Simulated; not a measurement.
Bulk modulus and its pressure derivative give the pressure that a small compression needs; a soft, simple solid makes a sensitive pressure gauge, a stiff one a good anvil or seat.

The reference row is fcc Au. Hydrostatic compression by 2 % of the volume (V₀/V = 1.0204), no change of phase.

Methods, by column: B₀, B₀′: r²SCAN, Birch–Murnaghan fit of energy against volume; volume per atom: r²SCAN, relaxed cell.

Started from generated or typed cells, with no claim that the phase is known: WSi (CsCl type). Runs started from generated or typed cells of the structure named: fcc Au; NbSi2; fcc Ir; V2AlC; bcc Mo. Whether these are the forms stable at ambient conditions was not checked: MoGe2 (Pnma, oP12); Mo5Si3 (I4/mcm, tI32); Mo2N (anti-anatase). No claim is made that these are known or stable phases: CoGe2 (Cmce, oS24); V5Ge3 (I4/mcm, tI32). Run without spin polarisation: CoGe2 (Cmce, oS24), V2AlC, V5Ge3 (I4/mcm, tI32). Spin–orbit coupling is left out unless named.

Working rules: linear estimate = B₀ × compression; P = (B₀/B₀′)[(V₀/V)^B₀′ − 1]; modulus under load = B₀ + B₀′P; relative pressure = P/P_ref.

| crystal | B₀ (GPa) | B₀′ | V (Å³/atom) | measured B₀ (GPa) | linear estimate (GPa) | Murnaghan pressure (GPa) | modulus there (GPa) | pressure (relative) |
|---|---|---|---|---|---|---|---|---|
| MoGe2 (Pnma, oP12) | 171 | 4.6 | 15.70 | – | 3.4 | 3.619 | 188 | 1.10 |
| Mo5Si3 (I4/mcm, tI32) | 254 | 4.4 | 14.22 | – | 5.1 | 5.364 | 278 | 1.63 |
| Mo2N (anti-anatase) | 313 | 4.5 | 11.96 | – | 6.3 | 6.617 | 343 | 2.0 |
| Mo3Si (Pm-3n) | 264 | 4.4 | 14.55 | – | 5.3 | 5.575 | 289 | 1.70 |
| CoGe2 (Cmce, oS24) | 144 | 4.7 | 14.12 | – | 2.9 | 3.051 | 158 | 0.93 |
| fcc Au, reference | 153 | 5.9 | 17.53 | 182 | 3.1 | 3.281 | 172 | 1.00 |
| NbSi2 (P6₂22) | 182 | 4.4 | 14.56 | – | 3.6 | 3.844 | 199 | 1.17 |
| fcc Ir | 377 | 5.0 | 14.20 | 365 | 7.5 | 8.011 | 417 | 2.4 |
| V2AlC (P6₃/mmc) | 184 | 4.2 | 11.83 | – | 3.7 | 3.878 | 200 | 0.77 |
| WSi (CsCl type) | 251 | 4.3 | 14.00 | – | 5.0 | 5.295 | 274 | 1.61 |
| bcc Mo | 271 | 4.2 | 15.63 | – | 5.4 | 5.712 | 295 | 1.74 |
| V5Ge3 (I4/mcm, tI32) | 189 | 4.3 | 13.61 | – | 3.8 | 3.987 | 206 | 1.22 |

One entry in the column «pressure (relative)» was worked out wrongly. Which, and what should it be?

The row of V2AlC shows 0.77. From its own inputs, relative pressure: 3.878/3.281 = 1.18. The other rows agree with the rules.

With the correction: Ranking by relative pressure, highest first: fcc Ir (2.4 ± 0.12), Mo2N (anti-anatase) (2.0 ± 0.10), bcc Mo (1.74 ± 0.087) ≈ Mo3Si (1.70 ± 0.085) ≈ Mo5Si3 (I4/mcm, tI32) (1.63 ± 0.082) ≈ WSi (CsCl type) (1.61 ± 0.081), V5Ge3 (I4/mcm, tI32) (1.22 ± 0.061) ≈ V2AlC (1.18 ± 0.059) ≈ NbSi2 (1.17 ± 0.059) ≈ MoGe2 (Pnma, oP12) (1.10 ± 0.055), fcc Au (1.00 ± 0.050), CoGe2 (Cmce, oS24) (0.93 ± 0.047). The ± follows from allowances picked for this note (B₀ 5 %, B₀′ 0.4), carried to first order and added in quadrature, each row's own inputs moving alone; ≈ joins neighbours closer than their two ± added in quadrature. At the edge of that rule, so that a last digit could turn the call: fcc Au and CoGe2 (Cmce, oS24).

B₀, computed minus measured: fcc Au −16 %, fcc Ir +3 %. The miss passes 2.5 times the allowance (10 % at least for gaps, and where none is set) for fcc Au; the cause may lie in the method, in the phase or state computed, or in the measured entry.

B₀′ is the least certain number of such a fit, often by half a unit. Where several phases of a formula are at hand, those over 0.1 eV/atom above the lowest were not drawn (by r²SCAN where it compared them, else by the largest value; a layered or molecular lowest phase counts only with a dispersion term); other phases could lie lower still. Each row is the phase named, which need not be the stable one under ambient conditions. Rows were sampled with a lean to familiar crystals, related or not, whatever their agreement with measurement; tables with many equal figures were not kept. Limits of the draw: no layered crystals, B₀′ of 2 to 8; no unfamiliar magnets, and cubic perovskites only if shown or known to be stable. As a rule kept out of such tables: 4f compounds, open-shell compounds run without a Hubbard term, cells found unstable in the tests at hand, cells close to a higher symmetry, and runs set to a pressure or over 12 % in volume from the crystal's fullest run. A dash marks a value that is not given here.

A measured value of the kinds listed is shown where the reference table holds a checked lead value of that kind for the structure, not marked there as doubtful, approximate or recalled, whatever its agreement with ours; values from the Materials Project, the COD, web pages and sources after 2024 are not used, and direct gaps only where our runs find the gap direct. Measured values: fcc Au B₀ (static lattice; 0 K value with the zero-point phonon effect removed), as given in Mejia-Rodriguez et al. 2018, arXiv:1807.09216. fcc Ir B₀ (static lattice; corrected for temperature and zero-point phonon effects), as given in Levämäki et al. 2014, arXiv:1402.3671.
